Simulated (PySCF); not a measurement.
PySCF input (TPSSh/def2-TZVPD):

```python
from pyscf import gto, scf, dft

mol = gto.M(
    atom='''
    C     0.12308422    0.72061912   -0.00429280
    N    -0.08838777   -0.65459201    0.00350807
    H    -0.49686671   -1.03048228    0.84594274
    H    -0.52475103   -1.03565837   -0.82245818
    H     0.46644963    1.16516893    0.91843734
    H     0.43537713    1.15940103   -0.94072157
    ''',
    basis='def2-tzvpd',
    charge=0,
    spin=1,
    verbose=4,
)

mf = dft.UKS(mol, xc='tpssh').density_fit(auxbasis='def2-universal-jkfit')
mf.grids.level = 3
mf.conv_tol = 1e-9
mf.max_cycle = 100
mf.max_memory = 1500
mf.kernel()
if not mf.converged:
    mf = mf.newton()
    mf.kernel(mf.make_rdm1())
for _ in range(2):
    mo, _, stable, _ = mf.stability(return_status=True)
    if stable:
        break
    mf.kernel(mf.make_rdm1(mo, mf.mo_occ))
mf.analyze()
```

Output:

```
PySCF version 2.14.0

[INPUT] verbose = 4
[INPUT] num. atoms = 6
[INPUT] num. electrons = 17
[INPUT] charge = 0
[INPUT] spin (= nelec alpha-beta = 2S) = 1
[INPUT] symmetry False subgroup None
[INPUT] Mole.unit = angstrom
[INPUT] Symbol           X                Y                Z      unit          X                Y                Z       unit  Magmom
[INPUT]  1 C      0.123084220000   0.720619120000  -0.004292800000 AA    0.232595466056   1.361772776925  -0.008112216308 Bohr   0.0
[INPUT]  2 N     -0.088387770000  -0.654592010000   0.003508070000 AA   -0.167028678061  -1.236999622229   0.006629291526 Bohr   0.0
[INPUT]  3 H     -0.496866710000  -1.030482280000   0.845942740000 AA   -0.938942002314  -1.947329285417   1.598600095664 Bohr   0.0
[INPUT]  4 H     -0.524751030000  -1.035658370000  -0.822458180000 AA   -0.991635730283  -1.957110677913  -1.554220709108 Bohr   0.0
[INPUT]  5 H      0.466449630000   1.165168930000   0.918437340000 AA    0.881462051605   2.201850166553   1.735595035174 Bohr   0.0
[INPUT]  6 H      0.435377130000   1.159401030000  -0.940721570000 AA    0.822743536599   2.190950415239  -1.777706126771 Bohr   0.0

nuclear repulsion = 37.2113571868347
number of shells = 46
number of NR pGTOs = 148
number of NR cGTOs = 110
basis = def2-tzvpd
ecp = {}

******** <class 'pyscf.df.df_jk.DFUKS'> ********
method = DFUKS
initial guess = minao
damping factor = 0
level_shift factor = 0
DIIS = <class 'pyscf.scf.diis.CDIIS'>
diis_start_cycle = 1
diis_space = 8
diis_damp = 0
SCF conv_tol = 1e-09
SCF conv_tol_grad = None
SCF max_cycles = 100
direct_scf = False
number electrons alpha = 9  beta = 8
XC library pyscf.dft.libxc version 7.1.2
    S. Lehtola, C. Steigemann, M. J. T. Oliveira, and M. A. L. Marques,  SoftwareX 7, 1–5 (2018)
XC functionals = tpssh
    V. N. Staroverov, G. E. Scuseria, J. Tao, and J. P. Perdew,  J. Chem. Phys. 119, 12129 (2003)
radial grids:
    Treutler-Ahlrichs [JCP 102, 346 (1995); DOI:10.1063/1.469408] (M4) radial grids

becke partition: Becke, JCP 88, 2547 (1988); DOI:10.1063/1.454033
pruning grids: <function nwchem_prune>
grids dens level: 3
symmetrized grids: False
atomic radii adjust function: <function treutler_atomic_radii_adjust>
small_rho_cutoff = 0
Set gradient conv threshold to 3.16228e-05
tot grids = 67256
******** <class 'pyscf.df.df.DF'> ********
auxbasis = def2-universal-jkfit
init E= -95.2538676682813
  alpha nocc = 9  HOMO = -0.148949835543483  LUMO = -0.00923532752859872
  beta  nocc = 8  HOMO = -0.365588759648581  LUMO = -0.148949835543476

WARN: HOMO -0.148949835543483 >= LUMO -0.148949835543476
[...]
  beta  nocc = 8  HOMO = -0.284080510880621  LUMO = -0.0243220175192604
  HOMO = -0.137406174748  LUMO = -0.0243220175193  gap/eV = 3.07718
Extra cycle  E= -95.2466790340664  delta_E= -2.58e-11  |g|= 3.74e-06  |ddm|= 1.53e-05
converged SCF energy = -95.2466790340664  <S^2> = 0.75469174  2S+1 = 2.0046862
uhf_internal: lowest eigs of H = [0.23222243 0.29674873 0.33637979]
<class 'pyscf.df.df_jk.DFUKS'> wavefunction is stable in the internal stability analysis
**** SCF Summaries ****
Total Energy =                         -95.246679034066375
Nuclear Repulsion Energy =              37.211357186834697
One-electron Energy =                 -201.260504104080724
Two-electron Energy =                   68.802467883179645
Two-electron Coulomb Energy =           82.631538636951149
DFT Exchange-Correlation Energy =      -13.829070753771507
HOMO-LUMO gap [eV] =                     3.077176655087974
**** MO energy ****
                             alpha | beta                alpha | beta
MO #1   energy= -14.2593727236589  | -14.2544393272686  occ= 1 | 1
MO #2   energy= -10.1205645124407  | -10.1074339113563  occ= 1 | 1
MO #3   energy= -0.882677146827838 | -0.871515576520707 occ= 1 | 1
MO #4   energy= -0.628768401212014 | -0.604183210241807 occ= 1 | 1
MO #5   energy= -0.504721819144336 | -0.500964055368726 occ= 1 | 1
MO #6   energy= -0.432632501212495 | -0.425038420298215 occ= 1 | 1
MO #7   energy= -0.368274932548566 | -0.363063315456507 occ= 1 | 1
MO #8   energy= -0.330022979771499 | -0.284080510880621 occ= 1 | 1
MO #9   energy= -0.137406174747646 | -0.0243220175192604 occ= 1 | 0
MO #10  energy= 0.00589161898381761 | 0.00977017846014405 occ= 0 | 0
MO #11  energy= 0.0365041865719247 | 0.0442567833662815 occ= 0 | 0
MO #12  energy= 0.059119848925153  | 0.06144672900812   occ= 0 | 0
MO #13  energy= 0.104319075497087  | 0.109859881770295  occ= 0 | 0
MO #14  energy= 0.106191357992494  | 0.109873871299099  occ= 0 | 0
MO #15  energy= 0.116284071715103  | 0.124125811073741  occ= 0 | 0
MO #16  energy= 0.134813680089721  | 0.142043628863449  occ= 0 | 0
MO #17  energy= 0.154456955494386  | 0.159195919684293  occ= 0 | 0
MO #18  energy= 0.174457869941023  | 0.18129256173933   occ= 0 | 0
MO #19  energy= 0.187045796967319  | 0.188493727245755  occ= 0 | 0
MO #20  energy= 0.190546508094016  | 0.20754689909535   occ= 0 | 0
MO #21  energy= 0.21261075538406   | 0.225324916404324  occ= 0 | 0
MO #22  energy= 0.237074494919262  | 0.243165108771958  occ= 0 | 0
MO #23  energy= 0.239229004365375  | 0.244249649182557  occ= 0 | 0
MO #24  energy= 0.26540425348428   | 0.269396210466019  occ= 0 | 0
MO #25  energy= 0.277145623955872  | 0.286839834420408  occ= 0 | 0
MO #26  energy= 0.283337095094026  | 0.293790052051256  occ= 0 | 0
MO #27  energy= 0.318624738887325  | 0.328470044722193  occ= 0 | 0
MO #28  energy= 0.325239164105947  | 0.338161127364359  occ= 0 | 0
MO #29  energy= 0.338635889787643  | 0.343238673098717  occ= 0 | 0
MO #30  energy= 0.3420602677602    | 0.349129060845393  occ= 0 | 0
MO #31  energy= 0.35842148393753   | 0.365290490922929  occ= 0 | 0
MO #32  energy= 0.370854236847282  | 0.383502803938911  occ= 0 | 0
MO #33  energy= 0.392085121284125  | 0.396153666481797  occ= 0 | 0
MO #34  energy= 0.406115916158139  | 0.41384660973195   occ= 0 | 0
MO #35  energy= 0.429950654633067  | 0.440163320282592  occ= 0 | 0
MO #36  energy= 0.434328493801665  | 0.442110531508948  occ= 0 | 0
MO #37  energy= 0.470878937681969  | 0.482612097987498  occ= 0 | 0
MO #38  energy= 0.477059642538057  | 0.485789145849005  occ= 0 | 0
MO #39  energy= 0.505848242565841  | 0.510592373379073  occ= 0 | 0
MO #40  energy= 0.510317426050837  | 0.527373276215915  occ= 0 | 0
MO #41  energy= 0.600182977138984  | 0.60743290322463   occ= 0 | 0
MO #42  energy= 0.625278935401113  | 0.637288394504461  occ= 0 | 0
MO #43  energy= 0.637284290591101  | 0.647211191477072  occ= 0 | 0
MO #44  energy= 0.670641735036245  | 0.680780155486111  occ= 0 | 0
MO #45  energy= 0.717147265224997  | 0.727938770760042  occ= 0 | 0
MO #46  energy= 0.718179014120235  | 0.735161447909063  occ= 0 | 0
MO #47  energy= 0.735282735198263  | 0.744600088641794  occ= 0 | 0
MO #48  energy= 0.800071632652582  | 0.808540536975027  occ= 0 | 0
MO #49  energy= 0.835569587307717  | 0.846190204145138  occ= 0 | 0
MO #50  energy= 0.876082716005291  | 0.881129104778921  occ= 0 | 0
MO #51  energy= 0.897064587457825  | 0.918868779859103  occ= 0 | 0
MO #52  energy= 0.92901733532754   | 0.955897360591404  occ= 0 | 0
MO #53  energy= 1.04675434605118   | 1.07682493588084   occ= 0 | 0
MO #54  energy= 1.12288308320767   | 1.13918172899702   occ= 0 | 0
MO #55  energy= 1.13838597586098   | 1.1480611855254    occ= 0 | 0
MO #56  energy= 1.31619239071735   | 1.32668823759995   occ= 0 | 0
MO #57  energy= 1.37046032538019   | 1.38143655847977   occ= 0 | 0
MO #58  energy= 1.45004803188555   | 1.47683977188065   occ= 0 | 0
MO #59  energy= 1.47425993834948   | 1.47994644335151   occ= 0 | 0
MO #60  energy= 1.59992147928716   | 1.64610602997557   occ= 0 | 0
MO #61  energy= 1.68545036672581   | 1.70355450432122   occ= 0 | 0
MO #62  energy= 1.69650449759472   | 1.71489107122542   occ= 0 | 0
MO #63  energy= 1.74356772412018   | 1.75481683225418   occ= 0 | 0
MO #64  energy= 1.83642770046485   | 1.85710592436951   occ= 0 | 0
MO #65  energy= 1.86102556329077   | 1.88208859972187   occ= 0 | 0
MO #66  energy= 1.87245607311702   | 1.88715099015504   occ= 0 | 0
MO #67  energy= 1.9273952464631    | 1.95284385044378   occ= 0 | 0
MO #68  energy= 2.06810884734535   | 2.0855501568752    occ= 0 | 0
MO #69  energy= 2.09794963553571   | 2.11577807737456   occ= 0 | 0
MO #70  energy= 2.11508967087278   | 2.12928051740147   occ= 0 | 0
MO #71  energy= 2.14528757970365   | 2.15746370930531   occ= 0 | 0
MO #72  energy= 2.31638004755623   | 2.33470925655043   occ= 0 | 0
MO #73  energy= 2.32937306964113   | 2.35526163396993   occ= 0 | 0
MO #74  energy= 2.4404596260197    | 2.4592733038099    occ= 0 | 0
MO #75  energy= 2.44189617321702   | 2.47791504973708   occ= 0 | 0
MO #76  energy= 2.57186043261038   | 2.58631476904412   occ= 0 | 0
MO #77  energy= 2.66327968887601   | 2.68242109443377   occ= 0 | 0
MO #78  energy= 2.70697228662189   | 2.73452218247632   occ= 0 | 0
MO #79  energy= 2.77646609276111   | 2.80633466280675   occ= 0 | 0
MO #80  energy= 2.79737222141295   | 2.80707943752206   occ= 0 | 0
MO #81  energy= 2.82700147205855   | 2.84678800369186   occ= 0 | 0
MO #82  energy= 2.8465191242451    | 2.86844241802701   occ= 0 | 0
MO #83  energy= 3.030436778177     | 3.06091277162844   occ= 0 | 0
MO #84  energy= 3.07517792936794   | 3.11669408592913   occ= 0 | 0
MO #85  energy= 3.10093841597847   | 3.16299617675642   occ= 0 | 0
MO #86  energy= 3.20114512256986   | 3.23635536969454   occ= 0 | 0
MO #87  energy= 3.24067905001706   | 3.28854969646861   occ= 0 | 0
MO #88  energy= 3.29380607692552   | 3.32702006059687   occ= 0 | 0
MO #89  energy= 3.42921198653398   | 3.46639945609953   occ= 0 | 0
MO #90  energy= 3.46327758317532   | 3.49785549479131   occ= 0 | 0
MO #91  energy= 3.57796055781786   | 3.6220640183073    occ= 0 | 0
MO #92  energy= 3.57917879015251   | 3.62611373809566   occ= 0 | 0
MO #93  energy= 3.82277022731361   | 3.85567542087106   occ= 0 | 0
MO #94  energy= 3.8348443102622    | 3.85968675337979   occ= 0 | 0
MO #95  energy= 4.21274468774072   | 4.27429763545318   occ= 0 | 0
MO #96  energy= 4.29805369028723   | 4.33588958575286   occ= 0 | 0
MO #97  energy= 4.45687622327123   | 4.48607716352832   occ= 0 | 0
MO #98  energy= 4.67759706238613   | 4.72863221967993   occ= 0 | 0
MO #99  energy= 4.79908311118605   | 4.82011278980105   occ= 0 | 0
MO #100 energy= 4.80092405395416   | 4.83118317098068   occ= 0 | 0
MO #101 energy= 4.86082121988462   | 4.89832163973652   occ= 0 | 0
MO #102 energy= 5.06461825513108   | 5.08757425431462   occ= 0 | 0
MO #103 energy= 5.13704962435511   | 5.16938766596915   occ= 0 | 0
MO #104 energy= 5.19928567147845   | 5.21915413364813   occ= 0 | 0
[...]
```

It need not be the lowest isomer of its formula.
